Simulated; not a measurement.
Computed properties of SnO$_{2}$

SnO2:
Space group P4₂/mnm (No. 136); a = 4.758 Å, b = 4.758 Å, c = 3.200 Å, α = 90.00°, β = 90.00°, γ = 90.00°

| atom | site | symmetry | x | y | z |
|---|---|---|---|---|---|
| Sn | 2a | m.mm | 0.0000 | 0.0000 | 0.0000 |
| O | 4f | m.2m | 0.3059 | 0.3059 | 0.0000 |

Space group P4_2/mnm (No. 136), rutile; conventional cell a = 4.7585 Å, b = 4.7585 Å, c = 3.2001 Å, α = 90.00°, β = 90.00°, γ = 90.00°.

Method: r²SCAN (plane waves, PAW). Structure relaxed to zero pressure with the same functional. Other levels are named where they apply.

Cell and energy:

- Volume per atom: 12.08 Å³
- Density: 6.91 g/cm³
- Formation energy from the elements (no fitted shifts): -1.84 eV/atom

Electronic structure:

* **Band gap**: 1.79 eV (direct)
* **Valence-band maximum**: at Γ
* **Conduction-band minimum**: at Γ

Measured values beside these (the calculation is for a static lattice, so differences also hold thermal and zero-point effects unless the basis says static lattice):

```tsv
quantity	measured	r²SCAN	basis and source
a (Å)	4.737	4.758	room temperature; as given in Zenji Hiroi, Progress in Solid State Chemistry (2015), arXiv:1503.02262
c (Å)	3.186	3.200	room temperature; as given in Zenji Hiroi, Progress in Solid State Chemistry (2015), arXiv:1503.02262
```

Symmetry was held in the r²SCAN relaxation. The references are the lowest solids computed at this level, not always the standard phases (solids in place of the gases). Scalar-relativistic: spin–orbit coupling is off unless named, which matters more the heavier the elements.

Potentials: the earlier of the program's two PAW sets. The files were generated under PBE; for other functionals the program regenerates the frozen cores, and for LDA and PBEsol the local potential too.
